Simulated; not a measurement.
We consider 1T (CdI2-type) ZrS2, described by PBE-D4 (plane waves, PAW).

Run with plane-wave cutoff 500 eV, 12×12×6 k mesh (along the axes of the cell as run), gaussian smearing 0.02 eV, scalar-relativistic PAW data made under PBE.

Computed at the level's own relaxed cell.

**Question.** Estimate the equilibrium volume per atom, lattice constant a and c axis length that the calculation returns.

**Answer.** 
- equilibrium volume per atom = 22.36 Å³/atom
- lattice constant a = 3.648 Å
- c axis length = 5.821 Å

Measured, for comparison: lattice constant a 3.662 Å (temperature not stated, not corrected to a static lattice; as tabulated in Björkman (2014), arXiv:1406.2436); lattice parameter c 5.805 Å (temperature not stated, zero-point anharmonic expansion removed (computed with revB86b-DF2); no thermal correction; as tabulated in Björkman (2014), arXiv:1406.2436). Computed (rounded) less measured: lattice constant a -0.4 %, lattice parameter c +0.3 %. A static lattice is as a rule a little smaller and stiffer than an uncorrected measurement, which narrows the difference in the lattice constant a and would widen misses of the other sign.

Computed values are for the static lattice.

The program is a quantum-chemistry and plane-wave code.
